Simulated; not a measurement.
# CHP (singlet): from Hartree-Fock to the top rungs at scale of all distances = 1.715, 6-31G

How much of the correlation energy of CHP (singlet) does each wave-function method recover here?

Program: an electronic-structure code, Gaussian basis. Level of theory: 6-31G, core rule «outside noble gas», up to 6 orbitals frozen. These are calculated values, not measurements.

Plan: UHF; CCSD(T) on RHF; CCSD(T) on UHF; BCCD(T) on RHF; CISD; CCSDT(Q) on RHF; CCSDT(Q) on UHF; CISDTQ; CCSDTQ on RHF; CASSCF and MRCISD+Q, 2 electrons in 2 orbitals; CASSCF and NEVPT2, 2 electrons in 2 orbitals; CASSCF and MRCISD+Q, 10 electrons in 9 orbitals; CASSCF and NEVPT2, 10 electrons in 9 orbitals; Full CI.

24 further runs of the same task are left out: 7 for a known fault of the program, 13 that didn't finish, 4 set aside as unsound or not needed.

### Step 1. The geometry

The geometry derives from a PBE0/def2-TZVP stationary point (not a proven minimum). All distances are scaled together.

3 atoms, charge 0, spin multiplicity 1.

Atoms are counted from 1 here; the program's logs count them from 0.

No contacts short enough for the rule that draws bonds.

Geometry (Å):

```xyz
3
charge 0, multiplicity 1
C     0.0000    0.0000    2.6363
P     0.0000    0.0000   -0.1003
H     0.0000    0.0000   -2.5360
```

In the tables R marks a restricted determinant and U an unrestricted one; 'pair' is the active space of 2 electrons in 2 orbitals; 'valence' is the active space of 10 electrons in 9 orbitals; energies count from the table's Hartree-Fock row.

### Step 2. UHF

Contents of in.yaml:

```yaml
crystal:
  periodic: [false, false, false]
  atoms:
    - {symbol: C, position_ang: [0.000000, 0.000000, 2.636298]}
    - {symbol: P, position_ang: [0.000000, 0.000000, -0.100328]}
    - {symbol: H, position_ang: [0.000000, 0.000000, -2.535970]}
basis:
  gaussian: {orbitals: 6-31G}
magnetization: {spin_polarized: true, initial_magnetization: 0}
hamiltonian: {xc: hf}
output: {orbitals: {seedname: orbitals}}
```

Launch:

```bash
$ dft run in.yaml --threads 1 --pin off --events-out ev --progress --plain --max-ram 2393MiB
```

Output:

```text
Functional definition: HF
  name "HF"
  cite "Fock, Z. Phys. 61, 126 (1930) doi:10.1007/BF01340294"
  parent pbe
  exchange = exact_x
  correlation = 0
299 factors; integrals over basis functions are off by at most 1.5e-4 eV
mean field evaluation 1: about -10289.1769 eV, gradient 2.8e1 eV
mean field evaluation 2: about -10289.1933 eV, gradient 2.8e1 eV
mean field evaluation 4: about -10276.4186 eV, gradient 6.1e1 eV
mean field evaluation 8: about -10300.8676 eV, gradient 2.3e0 eV
mean field evaluation 16: about -10303.7581 eV, gradient 1.4e-5 eV
mean field evaluation 32: about -10307.6490 eV, gradient 4.2e-2 eV
mean field evaluation 64: about -10307.5773 eV, gradient 1.0e-1 eV
mean field evaluation 96: about -10309.4566 eV, gradient 5.1e-2 eV
mean field evaluation 128: about -10307.4930 eV, gradient 1.1e1 eV
mean field evaluation 160: about -10308.6717 eV, gradient 5.2e-1 eV
mean field evaluation 192: about -10303.1132 eV, gradient 7.4e0 eV
mean field evaluation 224: about -10307.4362 eV, gradient 2.8e-1 eV
mean field evaluation 256: about -10309.4568 eV, gradient 2.5e-3 eV
mean field evaluation 288: about -10301.0323 eV, gradient 1.1e-1 eV
mean field evaluation 320: about -10303.5687 eV, gradient 1.5e1 eV
mean field evaluation 352: about -10302.1257 eV, gradient 1.2e1 eV
mean field -10309.45881712 eV, -378.8656235269 hartree, gradient 1.7e-6 eV, S^2 2.675004; 11 other end points of the search recorded, 0 dependent functions left out
reference -10309.45881712 eV, -378.8656235269 hartree; 11, 11 occupied and 13, 13 virtual orbitals, 299 factors
Total energy: -10309.45881712 eV, -378.8656235269 hartree
```

Run time: 0.57 s. Hardware: 1 thread of Arm Neoverse V2, shared host.

From the report: ⟨S²⟩ of the determinant 2.675 (pure singlet: 0.00). The determinant is far from a pure spin state, so its energy mixes those of several spin states (harmless only where they are near-degenerate, as at dissociation).

The unrestricted solution breaks the spin symmetry, so the restricted determinant is unstable here.

### Step 3. CCSD(T) on RHF

Edit in.yaml of step 2 so:

```diff
@@ -8,4 +8,3 @@
   gaussian: {orbitals: 6-31G}
-magnetization: {spin_polarized: true, initial_magnetization: 0}
-hamiltonian: {xc: hf}
-output: {orbitals: {seedname: orbitals}}
+magnetization: {spin_polarized: false}
+correlation: {method: ccsd_t, electrons: outside_noble_gas}
```

Same command.

Output (excerpt; [...] marks lines left out):

```text
Functional definition: HF
  name "HF"
  cite "Fock, Z. Phys. 61, 126 (1930) doi:10.1007/BF01340294"
  parent pbe
[...]
299 factors; integrals over basis functions are off by at most 1.5e-4 eV
[...]
mean field -10303.75809920 eV, -378.6561260074 hartree, gradient 2.9e-6 eV, S^2 0.000000; 18 other end points of the search recorded, 0 dependent functions left out; unrestricted orbitals would lower it
[...]
determinant -10303.75809920 eV, -378.6561260074 hartree, with singles and doubles -10308.06503172 eV, -378.8144028582 hartree
determinant -10303.46113972 eV, -378.6452129479 hartree, with singles and doubles -10307.76541988 eV, -378.8033923263 hartree
determinant -10303.45986489 eV, -378.6451660987 hartree, with singles and doubles -10307.72187817 eV, -378.8017921979 hartree
determinant -10303.33907237 eV, -378.6407270555 hartree, with singles and doubles -10307.58933657 eV, -378.7969213841 hartree
[...]
determinant -10301.03244351 eV, -378.5559600084 hartree, with singles and doubles -10309.22245656 eV, -378.8569374367 hartree
determinant -10301.03244351 eV, -378.5559600084 hartree, with singles and doubles -10312.03495330 eV, -378.9602947853 hartree
unrestricted determinant -10309.45880856 eV, -378.8656232126 hartree, S^2 2.8022
6 core orbitals not correlated: weight in the atoms' cores, before any rotation towards them, 1.000 or more for the frozen orbitals, at most 0.000 for the correlated occupied ones
reference -10301.03244351 eV, -378.5559600084 hartree; 5, 5 occupied and 13, 13 virtual orbitals, 299 factors
second order -10.31509292 eV of doubles, -0.00000000 eV of singles
cycle   1  -6.77978218 eV  change   -6.2e-1 eV  update   1.8e-1
[...]
cycle  36  -11.00243924 eV  change    3.2e-6 eV  update   2.2e-7
perturbative correction -1.76607456 eV, -0.0649020429 hartree
WARN: the results are in doubt because among natural orbitals full CI differs from the method by +1.580 eV
Total energy: -10313.80095731 eV, -379.0251942358 hartree
In doubt: among natural orbitals full CI differs from the method by +1.580 eV
```

It took 1.6 s on 1 thread of Arm Neoverse V2, shared host.

From the report: correlation -12.7685 eV; T1 0.054; largest double amplitude 0.73. The program marks this result as in doubt; its last lines say why.

### Step 4. CCSD(T) on UHF

Edit in.yaml of step 3 so:

```diff
@@ -8,3 +8,3 @@
   gaussian: {orbitals: 6-31G}
-magnetization: {spin_polarized: false}
+magnetization: {spin_polarized: true, initial_magnetization: 0}
 correlation: {method: ccsd_t, electrons: outside_noble_gas}
```

Same command.

Output (excerpt; [...] marks lines left out):

```text
Functional definition: HF
  name "HF"
  cite "Fock, Z. Phys. 61, 126 (1930) doi:10.1007/BF01340294"
  parent pbe
[...]
299 factors; integrals over basis functions are off by at most 1.5e-4 eV
[...]
mean field -10309.45881712 eV, -378.8656235269 hartree, gradient 1.4e-6 eV, S^2 2.675004; 35 other end points of the search recorded, 0 dependent functions left out
determinant -10309.45881712 eV, -378.8656235269 hartree, with singles and doubles -10311.36507132 eV, -378.9356770767 hartree
determinant -10309.45880857 eV, -378.8656232126 hartree, with singles and doubles -10311.30127731 eV, -378.9333326900 hartree
determinant -10308.67865181 eV, -378.8369529805 hartree, with singles and doubles -10311.11109326 eV, -378.9263435551 hartree
determinant -10307.96845570 eV, -378.8108537549 hartree, with singles and doubles -10311.39534667 eV, -378.9367896755 hartree
[...]
determinant -10309.45880857 eV, -378.8656232126 hartree, with singles and doubles -10311.41437179 eV, -378.9374888356 hartree
determinant -10308.67865181 eV, -378.8369529805 hartree, with singles and doubles -10311.34830458 eV, -378.9350609103 hartree
determinant -10307.96845570 eV, -378.8108537549 hartree, with singles and doubles -10311.40670137 eV, -378.9372069528 hartree
determinant -10307.00060572 eV, -378.7752859241 hartree, with no singles and doubles
6 core orbitals not correlated: weight in the atoms' cores, before any rotation towards them, 1.000 or more for the frozen orbitals, at most 0.000 for the correlated occupied ones
reference -10309.45880857 eV, -378.8656232126 hartree; 5, 5 occupied and 13, 13 virtual orbitals, 299 factors
second order -1.11379623 eV of doubles, -0.00000000 eV of singles
cycle   1  -1.95556214 eV  change    1.1e-6 eV  update   6.0e-6
[...]
cycle   7  -1.95553114 eV  change    9.0e-6 eV  update   2.2e-6
perturbative correction -0.06760729 eV, -0.0024845220 hartree
Total energy: -10311.48194699 eV, -378.9399721784 hartree
```

Wall time 4.1 s (1 thread of Arm Neoverse V2, shared host).

From the report: ⟨S²⟩ of the determinant 2.802 (pure singlet: 0.00); correlation -2.0231 eV; T1 0.061; largest double amplitude 0.25. The determinant is far from a pure spin state, so its energy mixes those of several spin states (harmless only where they are near-degenerate, as at dissociation).

### Step 5. BCCD(T) on RHF

Edit in.yaml of step 4 so:

```diff
@@ -8,3 +8,3 @@
   gaussian: {orbitals: 6-31G}
-magnetization: {spin_polarized: true, initial_magnetization: 0}
-correlation: {method: ccsd_t, electrons: outside_noble_gas}
+magnetization: {spin_polarized: false}
+correlation: {method: bccd_t, electrons: outside_noble_gas}
```

Launched as before.

Output (excerpt; [...] marks lines left out):

```text
Functional definition: HF
  name "HF"
  cite "Fock, Z. Phys. 61, 126 (1930) doi:10.1007/BF01340294"
  parent pbe
[...]
299 factors; integrals over basis functions are off by at most 1.5e-4 eV
[...]
mean field -10303.75809920 eV, -378.6561260074 hartree, gradient 2.9e-6 eV, S^2 0.000000; 18 other end points of the search recorded, 0 dependent functions left out; unrestricted orbitals would lower it
[...]
determinant -10303.75809920 eV, -378.6561260074 hartree, with singles and doubles -10308.06503172 eV, -378.8144028582 hartree
determinant -10303.46113972 eV, -378.6452129479 hartree, with singles and doubles -10307.76541988 eV, -378.8033923263 hartree
determinant -10303.45986489 eV, -378.6451660987 hartree, with singles and doubles -10307.72187817 eV, -378.8017921979 hartree
determinant -10303.33907237 eV, -378.6407270555 hartree, with singles and doubles -10307.58933657 eV, -378.7969213841 hartree
[...]
determinant -10301.03244351 eV, -378.5559600084 hartree, with singles and doubles -10309.22245656 eV, -378.8569374367 hartree
determinant -10301.03244351 eV, -378.5559600084 hartree, with singles and doubles -10312.03495330 eV, -378.9602947853 hartree
unrestricted determinant -10309.45880856 eV, -378.8656232126 hartree, S^2 2.8022
6 core orbitals not correlated: weight in the atoms' cores, before any rotation towards them, 1.000 or more for the frozen orbitals, at most 0.000 for the correlated occupied ones
reference -10301.03244351 eV, -378.5559600084 hartree; 5, 5 occupied and 13, 13 virtual orbitals, 299 factors
second order -10.31509292 eV of doubles, -0.00000000 eV of singles
cycle   1  -6.71573644 eV  change   -5.6e-1 eV  update   1.8e-1
[...]
cycle  41  -11.24767805 eV  change    4.3e-6 eV  update   5.1e-7
perturbative correction -1.62942025 eV, -0.0598800899 hartree
WARN: the results are in doubt because among natural orbitals full CI differs from the method by +1.495 eV
Total energy: -10313.90954181 eV, -379.0291846426 hartree
In doubt: among natural orbitals full CI differs from the method by +1.495 eV
```

Wall time 1.8 s (1 thread of Arm Neoverse V2, shared host).

From the report: correlation -12.8771 eV; largest double amplitude 0.75. The program marks this result as in doubt; its last lines say why.

### Step 6. CISD

Edit in.yaml of step 5 so:

```diff
@@ -8,3 +8,2 @@
   gaussian: {orbitals: 6-31G}
-magnetization: {spin_polarized: false}
-correlation: {method: bccd_t, electrons: outside_noble_gas}
+correlation: {active_space: {ras: {orbitals: [5, 0, 13], electrons: 10, max_holes: 2, max_particles: 2}, fixed_orbitals: true}}
```

Same command.

Output (excerpt; [...] marks lines left out):

```text
Functional definition: HF
  name "HF"
  cite "Fock, Z. Phys. 61, 126 (1930) doi:10.1007/BF01340294"
  parent pbe
[...]
299 factors; integrals over basis functions are off by at most 1.5e-4 eV
[...]
mean field -10303.75809920 eV, -378.6561260074 hartree, gradient 2.9e-6 eV, S^2 0.000000; 18 other end points of the search recorded, 0 dependent functions left out
reference -10303.75809920 eV, -378.6561260074 hartree; 11, 11 occupied and 13, 13 virtual orbitals, 299 factors
state -10308.13866180 eV, -378.8171087137 hartree
Total energy: -10308.13866180 eV, -378.8171087137 hartree
```

Wall time 0.78 s (1 thread of Arm Neoverse V2, shared host).

From the report: 1,764 determinants.

### Step 7. CCSDT(Q) on RHF

Edit in.yaml of step 6 so:

```diff
@@ -8,2 +8,3 @@
   gaussian: {orbitals: 6-31G}
-correlation: {active_space: {ras: {orbitals: [5, 0, 13], electrons: 10, max_holes: 2, max_particles: 2}, fixed_orbitals: true}}
+magnetization: {spin_polarized: false}
+correlation: {method: ccsdt_q, electrons: outside_noble_gas}
```

The command is unchanged.

Output (excerpt; [...] marks lines left out):

```text
Functional definition: HF
  name "HF"
  cite "Fock, Z. Phys. 61, 126 (1930) doi:10.1007/BF01340294"
  parent pbe
[...]
496 factors; integrals over basis functions are off by at most 4.9e-8 eV
[...]
mean field -10303.75821320 eV, -378.6561301969 hartree, gradient 2.9e-6 eV, S^2 0.000000; 18 other end points of the search recorded, 0 dependent functions left out; unrestricted orbitals would lower it
[...]
determinant -10303.75821320 eV, -378.6561301969 hartree, with singles and doubles -10308.06511607 eV, -378.8144059581 hartree
determinant -10303.46127984 eV, -378.6452180974 hartree, with singles and doubles -10307.76552814 eV, -378.8033963048 hartree
determinant -10303.46000606 eV, -378.6451712866 hartree, with singles and doubles -10307.72201278 eV, -378.8017971448 hartree
determinant -10303.33921251 eV, -378.6407322057 hartree, with singles and doubles -10307.58947206 eV, -378.7969263632 hartree
[...]
determinant -10301.03254561 eV, -378.5559637604 hartree, with singles and doubles -10309.22250876 eV, -378.8569393549 hartree
determinant -10301.03254561 eV, -378.5559637604 hartree, with singles and doubles -10312.03472482 eV, -378.9602863888 hartree
[...]
unrestricted determinant -10309.45884989 eV, -378.8656247311 hartree, S^2 2.8022
6 core orbitals not correlated: weight in the atoms' cores, before any rotation towards them, 1.000 or more for the frozen orbitals, at most 0.000 for the correlated occupied ones
reference -10301.03254561 eV, -378.5559637604 hartree; 5, 5 occupied and 13, 13 virtual orbitals, 496 factors
second order -10.31516229 eV of doubles, -0.00000000 eV of singles
cycle   1  -6.77978682 eV  change   -6.2e-1 eV  update   2.1e-1
[...]
cycle  48  -11.67638876 eV  change    7.0e-7 eV  update   9.1e-8
perturbative correction 2.11380792 eV, 0.0776810082 hartree
WARN: the results are in doubt because among natural orbitals full CI differs from the method by -0.834 eV
Total energy: -10310.59512645 eV, -378.9073821245 hartree
In doubt: among natural orbitals full CI differs from the method by -0.834 eV
```

Run time: 3.2 s. Hardware: 1 thread of Arm Neoverse V2, shared host.

From the report: correlation -9.5626 eV; T1 0.053; largest double amplitude 0.76. Mind the lines of doubt at the end of the log.

### Step 8. CCSDT(Q) on UHF

Edit in.yaml of step 7 so:

```diff
@@ -8,3 +8,3 @@
   gaussian: {orbitals: 6-31G}
-magnetization: {spin_polarized: false}
+magnetization: {spin_polarized: true, initial_magnetization: 0}
 correlation: {method: ccsdt_q, electrons: outside_noble_gas}
```

The command is unchanged.

Output (excerpt; [...] marks lines left out):

```text
Functional definition: HF
  name "HF"
  cite "Fock, Z. Phys. 61, 126 (1930) doi:10.1007/BF01340294"
  parent pbe
[...]
496 factors; integrals over basis functions are off by at most 4.9e-8 eV
[...]
mean field -10309.45886365 eV, -378.8656252370 hartree, gradient 2.8e-6 eV, S^2 2.675005; 32 other end points of the search recorded, 0 dependent functions left out
determinant -10309.45886365 eV, -378.8656252370 hartree, with singles and doubles -10311.36508845 eV, -378.9356777064 hartree
determinant -10309.45884989 eV, -378.8656247311 hartree, with singles and doubles -10311.30129314 eV, -378.9333332720 hartree
determinant -10308.67882399 eV, -378.8369593080 hartree, with singles and doubles -10311.11118549 eV, -378.9263469444 hartree
determinant -10307.96854349 eV, -378.8108569811 hartree, with singles and doubles -10311.39538484 eV, -378.9367910779 hartree
[...]
determinant -10309.45884989 eV, -378.8656247311 hartree, with singles and doubles -10311.41438949 eV, -378.9374894860 hartree
determinant -10308.67882399 eV, -378.8369593080 hartree, with singles and doubles -10311.34832961 eV, -378.9350618304 hartree
determinant -10307.96854349 eV, -378.8108569811 hartree, with singles and doubles -10311.40672255 eV, -378.9372077314 hartree
determinant -10307.00070654 eV, -378.7752896295 hartree, with no singles and doubles
6 core orbitals not correlated: weight in the atoms' cores, before any rotation towards them, 1.000 or more for the frozen orbitals, at most 0.000 for the correlated occupied ones
reference -10309.45884989 eV, -378.8656247311 hartree; 5, 5 occupied and 13, 13 virtual orbitals, 496 factors
second order -1.11380504 eV of doubles, -0.00000000 eV of singles
cycle   1  -1.44929356 eV  change   -3.4e-1 eV  update   6.2e-2
[...]
cycle  86  -2.09893391 eV  change   -3.2e-7 eV  update   4.3e-7
perturbative correction -0.01052067 eV, -0.0003866276 hartree
Total energy: -10311.56830447 eV, -378.9431457573 hartree
```

It took 9.5 s on 1 thread of Arm Neoverse V2, shared host.

From the report: ⟨S²⟩ of the determinant 2.802 (pure singlet: 0.00); correlation -2.1095 eV; T1 0.077; largest double amplitude 0.34. The determinant is far from a pure spin state, so its energy mixes those of several spin states (harmless only where they are near-degenerate, as at dissociation).

### Step 9. CISDTQ

Edit in.yaml of step 8 so:

```diff
@@ -8,3 +8,2 @@
   gaussian: {orbitals: 6-31G}
-magnetization: {spin_polarized: true, initial_magnetization: 0}
-correlation: {method: ccsdt_q, electrons: outside_noble_gas}
+correlation: {active_space: {ras: {orbitals: [5, 0, 13], electrons: 10, max_holes: 4, max_particles: 4}, fixed_orbitals: true}}
```

Same command.

Output (excerpt; [...] marks lines left out):

```text
Functional definition: HF
  name "HF"
  cite "Fock, Z. Phys. 61, 126 (1930) doi:10.1007/BF01340294"
  parent pbe
[...]
299 factors; integrals over basis functions are off by at most 1.5e-4 eV
[...]
mean field -10303.75809920 eV, -378.6561260074 hartree, gradient 2.9e-6 eV, S^2 0.000000; 18 other end points of the search recorded, 0 dependent functions left out
reference -10303.75809920 eV, -378.6561260074 hartree; 11, 11 occupied and 13, 13 virtual orbitals, 299 factors
state -10311.25213276 eV, -378.9315266613 hartree
Total energy: -10311.25213276 eV, -378.9315266613 hartree
```

Wall time 6 s (1 thread of Arm Neoverse V2, shared host).

From the report: 276,306 determinants.

### Step 10. CCSDTQ on RHF

Edit in.yaml of step 9 so:

```diff
@@ -8,2 +8,3 @@
   gaussian: {orbitals: 6-31G}
-correlation: {active_space: {ras: {orbitals: [5, 0, 13], electrons: 10, max_holes: 4, max_particles: 4}, fixed_orbitals: true}}
+magnetization: {spin_polarized: false}
+correlation: {method: ccsdtq, electrons: outside_noble_gas}
```

Launched as before.

Output (excerpt; [...] marks lines left out):

```text
Functional definition: HF
  name "HF"
  cite "Fock, Z. Phys. 61, 126 (1930) doi:10.1007/BF01340294"
  parent pbe
[...]
496 factors; integrals over basis functions are off by at most 4.9e-8 eV
[...]
mean field -10303.75821320 eV, -378.6561301969 hartree, gradient 2.9e-6 eV, S^2 0.000000; 18 other end points of the search recorded, 0 dependent functions left out; unrestricted orbitals would lower it
[...]
determinant -10303.75821320 eV, -378.6561301969 hartree, with singles and doubles -10308.06511607 eV, -378.8144059581 hartree
determinant -10303.46127984 eV, -378.6452180974 hartree, with singles and doubles -10307.76552814 eV, -378.8033963048 hartree
determinant -10303.46000606 eV, -378.6451712866 hartree, with singles and doubles -10307.72201278 eV, -378.8017971448 hartree
determinant -10303.33921251 eV, -378.6407322057 hartree, with singles and doubles -10307.58947206 eV, -378.7969263632 hartree
[...]
determinant -10301.03254561 eV, -378.5559637604 hartree, with singles and doubles -10312.03472832 eV, -378.9602865177 hartree
determinant -10301.03254561 eV, -378.5559637604 hartree, with singles and doubles -10309.22250876 eV, -378.8569393549 hartree
determinant -10301.03254561 eV, -378.5559637604 hartree, with singles and doubles -10312.03472482 eV, -378.9602863888 hartree
[...]
unrestricted determinant -10309.45884989 eV, -378.8656247311 hartree, S^2 2.8022
6 core orbitals not correlated: weight in the atoms' cores, before any rotation towards them, 1.000 or more for the frozen orbitals, at most 0.000 for the correlated occupied ones
reference -10301.03254561 eV, -378.5559637604 hartree; 5, 5 occupied and 13, 13 virtual orbitals, 496 factors
second order -10.31516229 eV of doubles, -0.00000000 eV of singles
cycle   1  -6.77978229 eV  change   -6.2e-1 eV  update   2.1e-1
[...]
cycle  57  -10.63115012 eV  change    4.7e-7 eV  update   4.1e-7
WARN: these amplitudes may be one of several solutions (largest doubles amplitude 0.64, level shift 8.30 eV)
Total energy: -10311.66369573 eV, -378.9466513214 hartree
```

It took 28 s on 1 thread of Arm Neoverse V2, shared host.

From the report: correlation -10.6312 eV; T1 0.044; largest double amplitude 0.64. The report flags that the cluster equations may have other roots.

[end of part 1 of 2]
